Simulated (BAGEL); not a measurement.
**C4H10 (isobutane) at HF/3-21G (density fitting with cc-pvqz-jkfit)**

What is the vertical ionisation energy of C4H10 (isobutane) at HF/3-21G (density fitting with cc-pvqz-jkfit)? 

Program for the calculation: BAGEL 1.2.2.

**The experiment to reproduce.**

NIST CCCBDB quotes, for the gas: dipole moment 0.13 D.

The results are compared with them further down.

### Step 1. The structure to begin with

C4H10 has 14 atoms, charge 0, and is taken as a singlet. SMILES: `CC(C)C`. The coordinates come from a PBE0-D4/def2-TZVP relaxation.

Bond lengths: C1–C2 1.522 Å, C2–C3 1.522 Å, C2–C4 1.522 Å, C1–H5 1.093 Å, C1–H6 1.093 Å, C1–H7 1.095 Å, C2–H8 1.098 Å, C3–H9 1.095 Å, C3–H10 1.093 Å, C3–H11 1.093 Å, C4–H12 1.093 Å, C4–H13 1.095 Å, C4–H14 1.093 Å. Some angles: C1–C2–C3 111.0°, C1–C2–C4 111.0°, C3–C2–C4 111.0°, C1–C2–H8 107.9°, C3–C2–H8 107.9°, C4–C2–H8 107.9°, C2–C1–H5 111.4°, C2–C1–H6 111.4°, C2–C1–H7 110.6°, C2–C3–H9 110.6°.

### Step 2. A single-point energy at HF/3-21G (density fitting with cc-pvqz-jkfit)

Input file calc.json:

```json
{ "bagel": [

{
  "title": "molecule",
  "basis": "3-21g",
  "df_basis": "cc-pvqz-jkfit",
  "angstrom": true,
  "geometry": [
    { "atom": "C", "xyz": [   -0.528370,    1.080000,   -0.808920 ] },
    { "atom": "C", "xyz": [   -0.330970,   -0.011520,    0.232700 ] },
    { "atom": "C", "xyz": [    0.860230,    0.298630,    1.127250 ] },
    { "atom": "C", "xyz": [   -0.175300,   -1.373170,   -0.428410 ] },
    { "atom": "H", "xyz": [   -1.399880,    0.879150,   -1.437500 ] },
    { "atom": "H", "xyz": [   -0.669220,    2.057790,   -0.340860 ] },
    { "atom": "H", "xyz": [    0.345540,    1.148760,   -1.465090 ] },
    { "atom": "H", "xyz": [   -1.228540,   -0.042820,    0.863800 ] },
    { "atom": "H", "xyz": [    1.782960,    0.340450,    0.539160 ] },
    { "atom": "H", "xyz": [    0.991830,   -0.466790,    1.896530 ] },
    { "atom": "H", "xyz": [    0.742690,    1.262900,    1.628620 ] },
    { "atom": "H", "xyz": [   -0.061790,   -2.167040,    0.314470 ] },
    { "atom": "H", "xyz": [    0.711290,   -1.390300,   -1.070820 ] },
    { "atom": "H", "xyz": [   -1.040470,   -1.616040,   -1.050900 ] }
  ]
},
{
  "title": "hf"
},
{
  "title": "print",
  "file": "orbitals.molden",
  "orbitals": true
}

]}
```

On the command line:

```console
$ BAGEL_NUM_THREADS=1 BAGEL calc.json > calc.out
```

The program printed:

```text
* using 1 threads per process

  ===============================================================
  ===============================================================

  *** Geometry ***

  { "atom" : "C", "xyz" : [     -0.998475,      2.040904,     -1.528637 ] },
  { "atom" : "C", "xyz" : [     -0.625443,     -0.021770,      0.439739 ] },
  { "atom" : "C", "xyz" : [      1.625599,      0.564329,      2.130194 ] },
  { "atom" : "C", "xyz" : [     -0.331269,     -2.594915,     -0.809578 ] },
  { "atom" : "H", "xyz" : [     -2.645390,      1.661353,     -2.716481 ] },
  { "atom" : "H", "xyz" : [     -1.264643,      3.888660,     -0.644132 ] },
  { "atom" : "H", "xyz" : [      0.652976,      2.170842,     -2.768619 ] },
  { "atom" : "H", "xyz" : [     -2.321604,     -0.080918,      1.632345 ] },
  { "atom" : "H", "xyz" : [      3.369306,      0.643357,      1.018865 ] },
  { "atom" : "H", "xyz" : [      1.874287,     -0.882105,      3.583922 ] },
  { "atom" : "H", "xyz" : [      1.403481,      2.386535,      3.077646 ] },
  { "atom" : "H", "xyz" : [     -0.116766,     -4.095112,      0.594262 ] },
  { "atom" : "H", "xyz" : [      1.344143,     -2.627286,     -2.023557 ] },
  { "atom" : "H", "xyz" : [     -1.966203,     -3.053873,     -1.985913 ] },

  Number of auxiliary basis functions:      934

  Since a DF basis is specified, we compute 2- and 3-index integrals:
    o Being stored without compression. Storage requirement is 0.023 GB

  Number of basis functions:       56
  Number of electrons      :       34

    * METHOD: MOLECULE                             1.54

  *** RHF ***

  === Nuclear Repulsion ===
   135.0658271469

      * DIIS with orbital gradients will be used.

  === RHF iteration (3-21g) ===
      0       -156.34816402          0.01847897           0.13
      1       -156.42517959          0.00484939           0.13
      2       -156.43265456          0.00166858           0.13
      3       -156.43334326          0.00011795           0.13
      4       -156.43334876          0.00004026           0.13
      5       -156.43334932          0.00000380           0.13
      6       -156.43334933          0.00000110           0.13
      7       -156.43334933          0.00000010           0.13
      8       -156.43334933          0.00000002           0.13
      9       -156.43334933          0.00000001           0.13
    * SCF iteration converged.

    * Permanent dipole moment:
           (    0.021037,     0.000738,    -0.014794) a.u.

    * METHOD: HF                                   1.61

    * METHOD: PRINT                                0.01

  ===============================================================
```

Run time: 3.6 s. Hardware: 1 thread of Arm Neoverse N1, shared host; peak memory 0.13 GiB.

### Step 3. The doublet cation

Changes to calc.json since step 2:

```diff
@@ -6,3 +6,3 @@
   "df_basis": "cc-pvqz-jkfit",
-  "angstrom": true,
+  "angstrom": "true",
   "geometry": [
@@ -24,10 +24,4 @@
 },
-{
-  "title": "hf"
-},
-{
-  "title": "print",
-  "file": "orbitals.molden",
-  "orbitals": true
-}
+{ "title": "uhf", "charge": 1, "nopen": 1 },
+{ "title": "print", "file": "orbitals.molden", "orbitals": "true" }
```

On the command line:

```console
$ BAGEL_NUM_THREADS=1 BAGEL calc.json > calc.out
```

The program printed:

```text
* using 1 threads per process

  ===============================================================
  ===============================================================

  *** Geometry ***

  { "atom" : "C", "xyz" : [     -0.998475,      2.040904,     -1.528637 ] },
  { "atom" : "C", "xyz" : [     -0.625443,     -0.021770,      0.439739 ] },
  { "atom" : "C", "xyz" : [      1.625599,      0.564329,      2.130194 ] },
  { "atom" : "C", "xyz" : [     -0.331269,     -2.594915,     -0.809578 ] },
  { "atom" : "H", "xyz" : [     -2.645390,      1.661353,     -2.716481 ] },
  { "atom" : "H", "xyz" : [     -1.264643,      3.888660,     -0.644132 ] },
  { "atom" : "H", "xyz" : [      0.652976,      2.170842,     -2.768619 ] },
  { "atom" : "H", "xyz" : [     -2.321604,     -0.080918,      1.632345 ] },
  { "atom" : "H", "xyz" : [      3.369306,      0.643357,      1.018865 ] },
  { "atom" : "H", "xyz" : [      1.874287,     -0.882105,      3.583922 ] },
  { "atom" : "H", "xyz" : [      1.403481,      2.386535,      3.077646 ] },
  { "atom" : "H", "xyz" : [     -0.116766,     -4.095112,      0.594262 ] },
  { "atom" : "H", "xyz" : [      1.344143,     -2.627286,     -2.023557 ] },
  { "atom" : "H", "xyz" : [     -1.966203,     -3.053873,     -1.985913 ] },

  Number of auxiliary basis functions:      934

  Since a DF basis is specified, we compute 2- and 3-index integrals:
    o Being stored without compression. Storage requirement is 0.023 GB

  Number of basis functions:       56
  Number of electrons      :       34

    * METHOD: MOLECULE                             1.55

  *** Open-shell HF ***

  === Nuclear Repulsion ===
   135.0658271469

      * DIIS with orbital gradients will be used.

  === UHF iteration (3-21g) ===
      0       -155.93893683          0.03115419           0.26
      1       -156.01266006          0.00866127           0.26
      2       -156.01982082          0.00375664           0.26
      3       -156.02143393          0.00174405           0.26
      4       -156.02236780          0.00095663           0.26
      5       -156.02277193          0.00026033           0.26
      6       -156.02279208          0.00005304           0.26
      7       -156.02279528          0.00002347           0.26
      8       -156.02279644          0.00000865           0.26
      9       -156.02279659          0.00000358           0.26
     10       -156.02279661          0.00000110           0.26
     11       -156.02279662          0.00000046           0.26
     12       -156.02279662          0.00000021           0.26
     13       -156.02279662          0.00000010           0.26
     14       -156.02279662          0.00000006           0.26
     15       -156.02279662          0.00000004           0.26
     16       -156.02279662          0.00000003           0.26
     17       -156.02279662          0.00000003           0.26
     18       -156.02279662          0.00000003           0.26
     19       -156.02279662          0.00000002           0.26
     20       -156.02279662          0.00000002           0.27
     21       -156.02279662          0.00000001           0.27
     22       -156.02279662          0.00000001           0.26
    * SCF iteration converged.

    * S^2 (UHF) is 0.7613

    * Permanent dipole moment:
           (    0.240691,     0.008424,    -0.169203) a.u.

    * METHOD: UHF                                  6.31

    * METHOD: PRINT                                0.02

  ===============================================================
```

Run time: 8.1 s. Hardware: 1 thread of Arm Neoverse N1, shared host; peak memory 0.13 GiB.

### Step 4. Summary of results

At HF/3-21G (density fitting with cc-pvqz-jkfit):

| quantity | value |
| --- | --- |
| singlet C4H10: total energy | -156.43335 Eh |
| singlet C4H10: dipole moment | 0.07 D |
| singlet C4H10: HOMO energy | -12.27 eV |
| singlet C4H10: LUMO energy | 6.87 eV |
| singlet C4H10: HOMO–LUMO gap | 19.14 eV |
| doublet cation: total energy | -156.02280 Eh |
| doublet cation: ⟨S²⟩ | 0.761 |
| vertical ionisation energy (to the doublet cation) | 11.172 eV |

The vertical ionisation energy comes to 11.17 eV (258 kcal/mol). The negative HOMO energy of the first species, 12.27 eV, lies 1.09 eV above that difference. At HF/3-21G: Experiment gives 0.13 D for the dipole moment (NIST CCCBDB), so the computed value is 0.06 D (50 %) too low.
